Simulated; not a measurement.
# B2Si (triplet): PBE, r2SCAN, PBE0, B3LYP, wB97M-V over vertical spin and charge gaps, cc-pVTZ

How well do these functionals follow the top wave-function level for B2Si (triplet) over vertical spin and charge gaps?

The runs use an electronic-structure code, Gaussian basis; cc-pVTZ, all electrons in the functionals.

The runs, in order: PBE, r2SCAN, PBE0, B3LYP, wB97M-V, at charge 0, triplet; charge 0, singlet; charge 0, quintet; charge 1, doublet; charge 1, quartet.

8 further runs of the same task are left out: 2 for a known fault of the program, 6 set aside as unsound or not needed.

### 1 The system

The geometry is a PBE0/def2-TZVP stationary point (not a proven minimum).

3 atoms, charge 0, spin multiplicity 3.

Atoms are counted from 1 here; the program's logs count them from 0.

Bond lengths: B1–B2 1.543 Å, B2–Si3 1.871 Å. Angles: B1–B2–Si3 180.0°.

No dispersion term is added; wB97M-V holds VV10 nonlocal correlation. B3LYP takes the VWN-RPA correlation.

The geometry shown and the zero of energy belong to the point charge 0, triplet. The yardstick, UCCSD(T), and other wave-function levels (R restricted, U unrestricted, valence and pair active spaces) come from earlier runs.

### 2 PBE, charge 0, triplet

Contents of in.yaml:

```yaml
crystal:
  periodic: [false, false, false]
  atoms:
    - {symbol: B, position_ang: [0.000000, 0.000000, -1.652467]}
    - {symbol: B, position_ang: [0.000000, 0.000000, -0.109467]}
    - {symbol: Si, position_ang: [0.000000, 0.000000, 1.761933]}
basis:
  gaussian: {orbitals: cc-pVTZ}
magnetization: {spin_polarized: true, initial_magnetization: 2}
hamiltonian: {xc: {name: PBE}}
output: {orbitals: {seedname: orbitals}}
```

Run with:

```
> dft run in.yaml --threads 2 --pin off --events-out ev --progress --plain --max-ram 24576MiB --backend cuda --devices 0, --max-vram 18GiB
```

What it wrote:

```text
Functional definition: PBE
  name "PBE"
  cite "Perdew, Burke & Ernzerhof, Phys. Rev. Lett. 77, 3865 (1996) doi:10.1103/PhysRevLett.77.3865"
  parent pbe
  parameter kappa = 0.804
  parameter beta = 0.06672455060314922
  exchange = pbe_x(kappa = kappa, mu = beta*pi^2/3)
  correlation = pbe_c(beta = beta)
699 factors; their error is unknown
mean field evaluation 1: about -9200.4570 eV, gradient 4.4e1 eV
mean field evaluation 2: about -9058.2797 eV, gradient 9.8e1 eV
mean field evaluation 4: about -9203.4465 eV, gradient 3.4e1 eV
mean field evaluation 8: about -9217.4810 eV, gradient 4.1e-1 eV
mean field evaluation 16: about -9217.4546 eV, gradient 2.4e-3 eV
mean field evaluation 32: about -9216.2617 eV, gradient 1.2e-3 eV
mean field evaluation 64: about -9217.4546 eV, gradient 1.5e-5 eV
mean field evaluation 96: about -9216.3744 eV, gradient 9.4e-1 eV
mean field evaluation 128: about -9217.3089 eV, gradient 1.6e0 eV
mean field -9217.45456408 eV, -338.7352074147 hartree, gradient 2.0e-5 eV, S^2 2.076517; 15 other end points of the search recorded, 0 dependent functions left out
reference -9217.45459437 eV, -338.7352085278 hartree; 13, 11 occupied and 81, 83 virtual orbitals, 699 factors
Total energy: -9217.45459437 eV, -338.7352085278 hartree
```

Wall time 8 s (1 × H100 (card shared with other runs) with 2 threads of AMD EPYC 7R13, shared host); peak host memory 0.74 GiB.

From the report: ⟨S²⟩ of the determinant 2.077 (pure triplet: 2.00).

### 3 PBE, charge 0, singlet

Edit in.yaml of step 2 so:

```diff
@@ -8,3 +8,3 @@
   gaussian: {orbitals: cc-pVTZ}
-magnetization: {spin_polarized: true, initial_magnetization: 2}
+magnetization: {spin_polarized: true, initial_magnetization: 0}
 hamiltonian: {xc: {name: PBE}}
```

Run with:

```
> dft run in.yaml --threads 1 --pin off --events-out ev --progress --plain --max-ram 4096MiB --backend cpu
```

What it wrote, shortened:

```text
Functional definition: PBE
  name "PBE"
  cite "Perdew, Burke & Ernzerhof, Phys. Rev. Lett. 77, 3865 (1996) doi:10.1103/PhysRevLett.77.3865"
  parent pbe
[...]
699 factors; their error is unknown
[...]
mean field -9217.29831016 eV, -338.7294651891 hartree, gradient 1.8e-6 eV, S^2 1.065945; 22 other end points of the search recorded, 0 dependent functions left out
reference -9217.29833932 eV, -338.7294662608 hartree; 12, 12 occupied and 82, 82 virtual orbitals, 699 factors
Total energy: -9217.29833932 eV, -338.7294662608 hartree
```

Run time: 19 s. Hardware: 1 thread of AMD EPYC 7R13, shared host.

From the report: ⟨S²⟩ of the determinant 1.066 (pure singlet: 0.00). The determinant is far from a pure spin state, so its energy mixes those of several spin states (harmless only where they are near-degenerate, as at dissociation).

From charge 0, triplet: +0.156 eV.

### 4 PBE, charge 0, quintet

Edit in.yaml of step 3 so:

```diff
@@ -8,3 +8,3 @@
   gaussian: {orbitals: cc-pVTZ}
-magnetization: {spin_polarized: true, initial_magnetization: 0}
+magnetization: {spin_polarized: true, initial_magnetization: 4}
 hamiltonian: {xc: {name: PBE}}
```

Run with:

```
> dft run in.yaml --threads 2 --pin off --events-out ev --progress --plain --max-ram 24576MiB --backend cuda --devices 0, --max-vram 18GiB
```

What it wrote:

```text
Functional definition: PBE
  name "PBE"
  cite "Perdew, Burke & Ernzerhof, Phys. Rev. Lett. 77, 3865 (1996) doi:10.1103/PhysRevLett.77.3865"
  parent pbe
  parameter kappa = 0.804
  parameter beta = 0.06672455060314922
  exchange = pbe_x(kappa = kappa, mu = beta*pi^2/3)
  correlation = pbe_c(beta = beta)
699 factors; their error is unknown
mean field evaluation 1: about -9205.8685 eV, gradient 3.4e1 eV
mean field evaluation 2: about -9134.2278 eV, gradient 8.3e1 eV
mean field evaluation 4: about -9213.2917 eV, gradient 1.6e1 eV
mean field evaluation 8: about -9216.4045 eV, gradient 2.4e-2 eV
mean field evaluation 16: about -9216.3725 eV, gradient 3.6e-5 eV
mean field evaluation 32: about -9214.1070 eV, gradient 9.5e0 eV
mean field evaluation 64: about -9215.9622 eV, gradient 1.8e0 eV
mean field evaluation 96: about -9216.3725 eV, gradient 6.8e-2 eV
mean field -9216.37254617 eV, -338.6954439901 hartree, gradient 3.1e-5 eV, S^2 6.007531; 13 other end points of the search recorded, 0 dependent functions left out
reference -9216.37257803 eV, -338.6954451609 hartree; 14, 10 occupied and 80, 84 virtual orbitals, 699 factors
Total energy: -9216.37257803 eV, -338.6954451609 hartree
```

Run time: 3 s. Hardware: 1 × H100 (card shared with other runs) with 2 threads of AMD EPYC 7R13, shared host; peak host memory 0.75 GiB.

From the report: ⟨S²⟩ of the determinant 6.008 (pure quintet: 6.00).

From charge 0, triplet: +1.082 eV.

### 5 PBE, charge 1, doublet

Edit in.yaml of step 4 so:

```diff
@@ -8,3 +8,4 @@
   gaussian: {orbitals: cc-pVTZ}
-magnetization: {spin_polarized: true, initial_magnetization: 4}
+total_charge: 1
+magnetization: {spin_polarized: true, initial_magnetization: 1}
 hamiltonian: {xc: {name: PBE}}
```

Launched as before.

What it wrote, shortened:

```text
Functional definition: PBE
  name "PBE"
  cite "Perdew, Burke & Ernzerhof, Phys. Rev. Lett. 77, 3865 (1996) doi:10.1103/PhysRevLett.77.3865"
  parent pbe
[...]
699 factors; their error is unknown
[...]
mean field -9208.83347469 eV, -338.4183882233 hartree, gradient 4.4e-6 eV, S^2 1.759408; 19 other end points of the search recorded, 0 dependent functions left out
reference -9208.83350914 eV, -338.4183894892 hartree; 12, 11 occupied and 82, 83 virtual orbitals, 699 factors
Total energy: -9208.83350914 eV, -338.4183894892 hartree
```

Wall time 22 s (1 × H100 (card shared with other runs) with 2 threads of AMD EPYC 7R13, shared host); peak host memory 0.75 GiB.

From the report: ⟨S²⟩ of the determinant 1.759 (pure doublet: 0.75). The determinant is far from a pure spin state, so its energy mixes those of several spin states (harmless only where they are near-degenerate, as at dissociation).

From charge 0, triplet: +8.621 eV.

### 6 PBE, charge 1, quartet

Edit in.yaml of step 5 so:

```diff
@@ -9,3 +9,3 @@
 total_charge: 1
-magnetization: {spin_polarized: true, initial_magnetization: 1}
+magnetization: {spin_polarized: true, initial_magnetization: 3}
 hamiltonian: {xc: {name: PBE}}
```

The command is unchanged.

What it wrote:

```text
Functional definition: PBE
  name "PBE"
  cite "Perdew, Burke & Ernzerhof, Phys. Rev. Lett. 77, 3865 (1996) doi:10.1103/PhysRevLett.77.3865"
  parent pbe
  parameter kappa = 0.804
  parameter beta = 0.06672455060314922
  exchange = pbe_x(kappa = kappa, mu = beta*pi^2/3)
  correlation = pbe_c(beta = beta)
699 factors; their error is unknown
mean field evaluation 1: about -9192.8520 eV, gradient 4.4e1 eV
mean field evaluation 2: about -9096.9852 eV, gradient 8.9e1 eV
mean field evaluation 4: about -9190.9149 eV, gradient 3.3e1 eV
mean field evaluation 8: about -9209.2130 eV, gradient 2.1e-1 eV
mean field evaluation 16: about -9209.1806 eV, gradient 1.1e-4 eV
mean field evaluation 32: about -9207.2000 eV, gradient 8.7e0 eV
mean field -9209.18061375 eV, -338.4311453483 hartree, gradient 1.2e-5 eV, S^2 3.754239; 5 other end points of the search recorded, 0 dependent functions left out
reference -9209.18065001 eV, -338.4311466809 hartree; 13, 10 occupied and 81, 84 virtual orbitals, 699 factors
Total energy: -9209.18065001 eV, -338.4311466809 hartree
```

Wall time 11 s (1 × H100 (card shared with other runs) with 2 threads of AMD EPYC 7R13, shared host); peak host memory 0.74 GiB.

From the report: ⟨S²⟩ of the determinant 3.754 (pure quartet: 3.75).

From charge 0, triplet: +8.274 eV.

### 7 r2SCAN, charge 0, triplet

Edit in.yaml of step 6 so:

```diff
@@ -8,5 +8,3 @@
   gaussian: {orbitals: cc-pVTZ}
-total_charge: 1
-magnetization: {spin_polarized: true, initial_magnetization: 3}
-hamiltonian: {xc: {name: PBE}}
-output: {orbitals: {seedname: orbitals}}
+magnetization: {spin_polarized: true, initial_magnetization: 2}
+hamiltonian: {xc: {name: r2SCAN}}
```

The command is unchanged.

What it wrote, shortened:

```text
Functional definition: r2SCAN
  name "r2SCAN"
  cite "Furness, Kaplan, Ning, Perdew & Sun, J. Phys. Chem. Lett. 11, 8208 (2020) doi:10.1021/acs.jpclett.0c02405"
  cite "Furness, Kaplan, Ning, Perdew & Sun, J. Phys. Chem. Lett. 11, 9248 (2020) doi:10.1021/acs.jpclett.0c03077"
  parent r2scan
[...]
699 factors; their error is unknown
[...]
mean field -9222.00520207 eV, -338.9024402765 hartree, gradient 2.9e-6 eV, S^2 2.256013; 14 other end points of the search recorded, 0 dependent functions left out
reference -9222.00521373 eV, -338.9024407050 hartree; 13, 11 occupied and 81, 83 virtual orbitals, 699 factors
Total energy: -9222.00521373 eV, -338.9024407050 hartree
```

Wall time 8 s (1 × H100 (card shared with other runs) with 2 threads of AMD EPYC 7R13, shared host); peak host memory 0.76 GiB.

From the report: ⟨S²⟩ of the determinant 2.256 (pure triplet: 2.00).

### 8 r2SCAN, charge 0, singlet

Edit in.yaml of step 7 so:

```diff
@@ -8,3 +8,3 @@
   gaussian: {orbitals: cc-pVTZ}
-magnetization: {spin_polarized: true, initial_magnetization: 2}
+magnetization: {spin_polarized: true, initial_magnetization: 0}
 hamiltonian: {xc: {name: r2SCAN}}
```

Run with:

```
> dft run in.yaml --threads 1 --pin off --events-out ev --progress --plain --max-ram 4096MiB --backend cpu
```

What it wrote, shortened:

```text
Functional definition: r2SCAN
  name "r2SCAN"
  cite "Furness, Kaplan, Ning, Perdew & Sun, J. Phys. Chem. Lett. 11, 8208 (2020) doi:10.1021/acs.jpclett.0c02405"
  cite "Furness, Kaplan, Ning, Perdew & Sun, J. Phys. Chem. Lett. 11, 9248 (2020) doi:10.1021/acs.jpclett.0c03077"
  parent r2scan
[...]
699 factors; their error is unknown
[...]
mean field -9221.85060117 eV, -338.8967587981 hartree, gradient 9.6e-6 eV, S^2 1.252277; 17 other end points of the search recorded, 0 dependent functions left out
reference -9221.85061273 eV, -338.8967592229 hartree; 12, 12 occupied and 82, 82 virtual orbitals, 699 factors
Total energy: -9221.85061273 eV, -338.8967592229 hartree
```

Run time: 35 s. Hardware: 1 thread of AMD EPYC 7R13, shared host.

From the report: ⟨S²⟩ of the determinant 1.252 (pure singlet: 0.00). The determinant is far from a pure spin state, so its energy mixes those of several spin states (harmless only where they are near-degenerate, as at dissociation).

From charge 0, triplet: +0.155 eV.

### 9 r2SCAN, charge 0, quintet

Edit in.yaml of step 8 so:

```diff
@@ -8,3 +8,4 @@
   gaussian: {orbitals: cc-pVTZ}
-magnetization: {spin_polarized: true, initial_magnetization: 0}
+magnetization: {spin_polarized: true, initial_magnetization: 4}
 hamiltonian: {xc: {name: r2SCAN}}
+output: {forces: true}
```

Run with:

```
> dft run in.yaml --threads 2 --pin off --events-out ev --progress --plain --max-ram 24576MiB --backend cuda --devices 0, --max-vram 18GiB
```

What it wrote, shortened:

```text
Functional definition: r2SCAN
  name "r2SCAN"
  cite "Furness, Kaplan, Ning, Perdew & Sun, J. Phys. Chem. Lett. 11, 8208 (2020) doi:10.1021/acs.jpclett.0c02405"
  cite "Furness, Kaplan, Ning, Perdew & Sun, J. Phys. Chem. Lett. 11, 9248 (2020) doi:10.1021/acs.jpclett.0c03077"
  parent r2scan
[...]
699 factors; their error is unknown
[...]
mean field -9221.07994442 eV, -338.8684376849 hartree, gradient 7.8e-6 eV, S^2 6.014425; 10 other end points of the search recorded, 0 dependent functions left out
[...]
reference -9221.07995640 eV, -338.8684381252 hartree; 14, 10 occupied and 80, 84 virtual orbitals, 699 factors
Total energy: -9221.07995640 eV, -338.8684381252 hartree
Atom 0 at     0.000000     0.000000    -1.652467 Å, force     0.000000    -0.000000    -1.266199 eV/Å
Atom 1 at     0.000000     0.000000    -0.109467 Å, force    -0.000000     0.000000    -0.657549 eV/Å
Atom 2 at     0.000000     0.000000     1.761933 Å, force     0.000000    -0.000000     1.923747 eV/Å
Dipole moment:     0.000000    -0.000000    -0.130569 e Å
```

It took 4.4 s on 1 × H100 (card shared with other runs) with 2 threads of AMD EPYC 7R13, shared host; peak host memory 0.77 GiB.

From the report: ⟨S²⟩ of the determinant 6.014 (pure quintet: 6.00).

From charge 0, triplet: +0.925 eV.

### 10 r2SCAN, charge 1, doublet

Edit in.yaml of step 9 so:

```diff
@@ -8,4 +8,4 @@
   gaussian: {orbitals: cc-pVTZ}
-magnetization: {spin_polarized: true, initial_magnetization: 4}
+total_charge: 1
+magnetization: {spin_polarized: true, initial_magnetization: 1}
 hamiltonian: {xc: {name: r2SCAN}}
-output: {forces: true}
```

Launched as before.

What it wrote, shortened:

```text
Functional definition: r2SCAN
  name "r2SCAN"
  cite "Furness, Kaplan, Ning, Perdew & Sun, J. Phys. Chem. Lett. 11, 8208 (2020) doi:10.1021/acs.jpclett.0c02405"
  cite "Furness, Kaplan, Ning, Perdew & Sun, J. Phys. Chem. Lett. 11, 9248 (2020) doi:10.1021/acs.jpclett.0c03077"
  parent r2scan
[...]
699 factors; their error is unknown
[...]
mean field -9213.48539006 eV, -338.5893429600 hartree, gradient 4.9e-6 eV, S^2 1.763101; 17 other end points of the search recorded, 0 dependent functions left out
reference -9213.48540293 eV, -338.5893434328 hartree; 12, 11 occupied and 82, 83 virtual orbitals, 699 factors
Total energy: -9213.48540293 eV, -338.5893434328 hartree
```

It took 9.5 s on 1 × H100 (card shared with other runs) with 2 threads of AMD EPYC 7R13, shared host; peak host memory 0.77 GiB.

From the report: ⟨S²⟩ of the determinant 1.763 (pure doublet: 0.75). The determinant is far from a pure spin state, so its energy mixes those of several spin states (harmless only where they are near-degenerate, as at dissociation).

From charge 0, triplet: +8.520 eV.

### 11 r2SCAN, charge 1, quartet

Edit in.yaml of step 10 so:

```diff
@@ -9,3 +9,4 @@
 total_charge: 1
-magnetization: {spin_polarized: true, initial_magnetization: 1}
+magnetization: {spin_polarized: true, initial_magnetization: 3}
 hamiltonian: {xc: {name: r2SCAN}}
+output: {forces: true}
```

Same command.

What it wrote, shortened:

```text
Functional definition: r2SCAN
  name "r2SCAN"
  cite "Furness, Kaplan, Ning, Perdew & Sun, J. Phys. Chem. Lett. 11, 8208 (2020) doi:10.1021/acs.jpclett.0c02405"
  cite "Furness, Kaplan, Ning, Perdew & Sun, J. Phys. Chem. Lett. 11, 9248 (2020) doi:10.1021/acs.jpclett.0c03077"
  parent r2scan
[...]
699 factors; their error is unknown
[...]
mean field -9213.74449810 eV, -338.5988650048 hartree, gradient 7.4e-6 eV, S^2 3.758446; 5 other end points of the search recorded, 0 dependent functions left out
[...]
reference -9213.74451139 eV, -338.5988654932 hartree; 13, 10 occupied and 81, 84 virtual orbitals, 699 factors
Total energy: -9213.74451139 eV, -338.5988654932 hartree
Atom 0 at     0.000000     0.000000    -1.652467 Å, force     0.000000    -0.000000    -1.380227 eV/Å
Atom 1 at     0.000000     0.000000    -0.109467 Å, force    -0.000000     0.000000    -0.375108 eV/Å
Atom 2 at     0.000000     0.000000     1.761933 Å, force    -0.000000     0.000000     1.755335 eV/Å
Dipole moment:     0.000000    -0.000000    -0.375826 e Å
```

Wall time 8.5 s (1 × H100 (card shared with other runs) with 2 threads of AMD EPYC 7R13, shared host); peak host memory 0.76 GiB.

From the report: ⟨S²⟩ of the determinant 3.758 (pure quartet: 3.75).

From charge 0, triplet: +8.261 eV.

### 12 PBE0, charge 0, triplet

Edit in.yaml of step 11 so:

```diff
@@ -8,5 +8,4 @@
   gaussian: {orbitals: cc-pVTZ}
-total_charge: 1
-magnetization: {spin_polarized: true, initial_magnetization: 3}
-hamiltonian: {xc: {name: r2SCAN}}
-output: {forces: true}
+magnetization: {spin_polarized: true, initial_magnetization: 2}
+hamiltonian: {xc: {name: PBE0}}
+output: {orbitals: {seedname: orbitals}}
```

Same command.

What it wrote, shortened:

```text
Functional definition: PBE0
  name "PBE0"
  cite "Adamo & Barone, J. Chem. Phys. 110, 6158 (1999) doi:10.1063/1.478522"
  cite "Perdew, Burke & Ernzerhof, Phys. Rev. Lett. 77, 3865 (1996) doi:10.1103/PhysRevLett.77.3865"
  parent pbe
[...]
708 factors; their error is unknown
[...]
mean field -9218.22009541 eV, -338.7633401724 hartree, gradient 2.5e-5 eV, S^2 2.261368; 10 other end points of the search recorded, 0 dependent functions left out
reference -9218.22011901 eV, -338.7633410396 hartree; 13, 11 occupied and 81, 83 virtual orbitals, 708 factors
Total energy: -9218.22011901 eV, -338.7633410396 hartree
```

It took 8.5 s on 1 × H100 (card shared with other runs) with 2 threads of AMD EPYC 7R13, shared host; peak host memory 0.76 GiB.

From the report: ⟨S²⟩ of the determinant 2.261 (pure triplet: 2.00).

### 13 PBE0, charge 0, singlet

Edit in.yaml of step 12 so:

```diff
@@ -8,3 +8,3 @@
   gaussian: {orbitals: cc-pVTZ}
-magnetization: {spin_polarized: true, initial_magnetization: 2}
+magnetization: {spin_polarized: true, initial_magnetization: 0}
 hamiltonian: {xc: {name: PBE0}}
```

Run with:

```
> dft run in.yaml --threads 1 --pin off --events-out ev --progress --plain --max-ram 4096MiB --backend cpu
```

What it wrote, shortened:

```text
Functional definition: PBE0
  name "PBE0"
  cite "Adamo & Barone, J. Chem. Phys. 110, 6158 (1999) doi:10.1063/1.478522"
  cite "Perdew, Burke & Ernzerhof, Phys. Rev. Lett. 77, 3865 (1996) doi:10.1103/PhysRevLett.77.3865"
  parent pbe
[...]
708 factors; their error is unknown
[...]
mean field -9218.05472095 eV, -338.7572627729 hartree, gradient 1.5e-5 eV, S^2 1.244427; 18 other end points of the search recorded, 0 dependent functions left out
reference -9218.05474358 eV, -338.7572636046 hartree; 12, 12 occupied and 82, 82 virtual orbitals, 708 factors
Total energy: -9218.05474358 eV, -338.7572636046 hartree
```

It took 21 s on 1 thread of AMD EPYC 7R13, shared host.

From the report: ⟨S²⟩ of the determinant 1.244 (pure singlet: 0.00). The determinant is far from a pure spin state, so its energy mixes those of several spin states (harmless only where they are near-degenerate, as at dissociation).

From charge 0, triplet: +0.165 eV.

### 14 PBE0, charge 0, quintet

Edit in.yaml of step 13 so:

```diff
@@ -8,4 +8,4 @@
   gaussian: {orbitals: cc-pVTZ}
-magnetization: {spin_polarized: true, initial_magnetization: 0}
+magnetization: {spin_polarized: true, initial_magnetization: 4}
 hamiltonian: {xc: {name: PBE0}}
-output: {orbitals: {seedname: orbitals}}
+output: {forces: true, orbitals: {seedname: orbitals}}
```

Run with:

```
> dft run in.yaml --threads 2 --pin off --events-out ev --progress --plain --max-ram 24576MiB --backend cuda --devices 0, --max-vram 18GiB
```

What it wrote, shortened:

```text
Functional definition: PBE0
  name "PBE0"
  cite "Adamo & Barone, J. Chem. Phys. 110, 6158 (1999) doi:10.1063/1.478522"
  cite "Perdew, Burke & Ernzerhof, Phys. Rev. Lett. 77, 3865 (1996) doi:10.1103/PhysRevLett.77.3865"
  parent pbe
[...]
708 factors; their error is unknown
[...]
mean field -9217.36477792 eV, -338.7319078343 hartree, gradient 9.1e-6 eV, S^2 6.009143; 3 other end points of the search recorded, 0 dependent functions left out
[...]
reference -9217.36480222 eV, -338.7319087274 hartree; 14, 10 occupied and 80, 84 virtual orbitals, 708 factors
Total energy: -9217.36480222 eV, -338.7319087274 hartree
Atom 0 at     0.000000     0.000000    -1.652467 Å, force    -0.000000     0.000000    -1.043442 eV/Å
Atom 1 at     0.000000     0.000000    -0.109467 Å, force     0.000000    -0.000000    -0.880659 eV/Å
Atom 2 at     0.000000     0.000000     1.761933 Å, force    -0.000000     0.000000     1.924100 eV/Å
Dipole moment:     0.000000    -0.000000    -0.099088 e Å
```

Wall time 2.4 s (1 × H100 (card shared with other runs) with 2 threads of AMD EPYC 7R13, shared host); peak host memory 0.77 GiB.

From the report: ⟨S²⟩ of the determinant 6.009 (pure quintet: 6.00).

From charge 0, triplet: +0.855 eV.

### 15 PBE0, charge 1, doublet

Edit in.yaml of step 14 so:

```diff
@@ -8,4 +8,5 @@
   gaussian: {orbitals: cc-pVTZ}
-magnetization: {spin_polarized: true, initial_magnetization: 4}
+total_charge: 1
+magnetization: {spin_polarized: true, initial_magnetization: 1}
 hamiltonian: {xc: {name: PBE0}}
-output: {forces: true, orbitals: {seedname: orbitals}}
+output: {orbitals: {seedname: orbitals}}
```

Same command.

What it wrote, shortened:

```text
Functional definition: PBE0
  name "PBE0"
  cite "Adamo & Barone, J. Chem. Phys. 110, 6158 (1999) doi:10.1063/1.478522"
  cite "Perdew, Burke & Ernzerhof, Phys. Rev. Lett. 77, 3865 (1996) doi:10.1103/PhysRevLett.77.3865"
  parent pbe
[...]
708 factors; their error is unknown
[...]
mean field -9209.75181315 eV, -338.4521365394 hartree, gradient 8.2e-6 eV, S^2 1.760623; 10 other end points of the search recorded, 0 dependent functions left out
reference -9209.75183921 eV, -338.4521374968 hartree; 12, 11 occupied and 82, 83 virtual orbitals, 708 factors
Total energy: -9209.75183921 eV, -338.4521374968 hartree
```

Wall time 7 s (1 × H100 (card shared with other runs) with 2 threads of AMD EPYC 7R13, shared host); peak host memory 0.77 GiB.

From the report: ⟨S²⟩ of the determinant 1.761 (pure doublet: 0.75). The determinant is far from a pure spin state, so its energy mixes those of several spin states (harmless only where they are near-degenerate, as at dissociation).

From charge 0, triplet: +8.468 eV.

[end of part 1 of 2]
